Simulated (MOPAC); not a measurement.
Input file for MOPAC: PM3 on Na2, a point of a bond scan (R = 3.056 Å).

```
PM3 1SCF PRECISE CHARGE=0 THREADS=1
Na2

Na    -0.00000000 1    -0.00000000 1    -1.52777963 1
Na     0.00000000 1     0.00000000 1     1.52777963 1
```

It printed:

```
*******************************************************************************
 **                                                                           **
 **                              MOPAC v23.2.5                                **
 **                                                                           **
 *******************************************************************************
 ** MOPAC's Digital Object Identifier: https://doi.org/10.5281/zenodo.6511958 **
 **                                                                           **
 ** Please cite the open-source release paper for use of this MOPAC version:  **
 ** J. E. Moussa and J. J. P. Stewart (2026)                                  **
 ** MOPAC: An open-source semiempirical molecular orbital program             **
 ** J. Open Source Softw., 11(119), 8025, https://doi.org/10.21105/joss.08025 **
 *******************************************************************************

                              PM3 CALCULATION RESULTS

 *******************************************************************************
 *  PM3        - The PM3 Hamiltonian to be used
 *
 *
 *
 *                 CHARGE ON SYSTEM = 0
 *
 *
 *
 *  PRECISE    - TIGHTER CRITERIA TO BE USED
 *  1SCF       - DO 1 SCF AND THEN STOP
 *  THREADS=1  - MULTI-THREADING NOT USED
 *  T=         - A TIME OF 172800.0 SECONDS REQUESTED
 *  DUMP=N     - RESTART FILE WRITTEN EVERY 7200.0 SECONDS REQUESTED
 *******************************************************************************
PM3 1SCF PRECISE CHARGE=0 THREADS=1
 Na2

   ATOM   CHEMICAL          X               Y               Z
  NUMBER   SYMBOL      (ANGSTROMS)     (ANGSTROMS)     (ANGSTROMS)

     1      Na         -0.00000000  *  -0.00000000  *  -1.52777963  *
     2      Na          0.00000000  *   0.00000000  *   1.52777963  *



          CARTESIAN COORDINATES

    NO.       ATOM           X           Y           Z

     1        Na         -0.0000     -0.0000     -1.5278
     2        Na          0.0000      0.0000      1.5278

 Na: (PM3): J. J. P. STEWART, J. MOL. MOD., 10, 155-164 (2004)

           Empirical Formula: Na2  =     2 atoms



      MOLECULAR POINT GROUP   :   D*h


      RHF CALCULATION, NO. OF DOUBLY OCCUPIED LEVELS = 1


 -------------------------------------------------------------------------------
 PM3 1SCF PRECISE CHARGE=0 THREADS=1
 Na2



     1SCF WAS SPECIFIED, SO BFGS WAS NOT USED
     SCF FIELD WAS ACHIEVED


                              PM3 CALCULATION
                                                       MOPAC v23.2.5 Linux




          FINAL HEAT OF FORMATION =         44.75701 KCAL/MOL =     187.26333 KJ/MOL


          COSMO AREA              =        138.43 SQUARE ANGSTROMS
          COSMO VOLUME            =        140.54 CUBIC ANGSTROMS

          IONIZATION POTENTIAL    =          5.617979 EV
          HOMO LUMO ENERGIES (EV) =         -5.618 -2.765
          NO. OF FILLED LEVELS    =          1
          MOLECULAR WEIGHT        =         45.9795         POINT GROUP:  D*h

          MOLECULAR DIMENSIONS (Angstroms)

            Atom       Atom       Distance
           Na     2   Na     1     3.05556
           Na     2   Na     1     0.00000
           Na     1   Na     2     0.00000


          SCF CALCULATIONS        =          1





   ATOM   CHEMICAL          X               Y               Z
  NUMBER   SYMBOL      (ANGSTROMS)     (ANGSTROMS)     (ANGSTROMS)

     1      Na         -0.00000000  *  -0.00000000  *  -1.52777963  *
     2      Na          0.00000000  *   0.00000000  *   1.52777963  *

                             CARTESIAN COORDINATES

   1   Na       -0.000000000    -0.000000000    -1.527779630
   2   Na        0.000000000     0.000000000     1.527779630


           Empirical Formula: Na2  =     2 atoms



      MOLECULAR POINT GROUP   :   D*h


                  EIGENVALUES
  -5.61798  -2.76519  -2.76519   0.06358   0.06358   1.55381   4.86615   5.02527


              NET ATOMIC CHARGES AND DIPOLE CONTRIBUTIONS

  ATOM NO.   TYPE          CHARGE      No. of ELECS.   s-Pop       p-Pop
    1         Na          -0.000000        1.0000     0.05292     0.94708
    2         Na           0.000000        1.0000     0.05292     0.94708
 DIPOLE           X         Y         Z       TOTAL
 POINT-CHG.     0.000     0.000     0.000     0.000
 HYBRID        -0.000    -0.000     0.000     0.000
 SUM           -0.000    -0.000     0.000     0.000


          ATOMIC ORBITAL ELECTRON POPULATIONS

     Atom    s        px        py        pz
    1 Na   0.05292   0.00000   0.00000   0.94708
    2 Na   0.05292   0.00000   0.00000   0.94708

 **********************
 *                    *
 * JOB ENDED NORMALLY *
 *                    *
 **********************




 == MOPAC DONE ==
```

The run finished.

Cost: about 0.010 core-seconds (a rough figure).
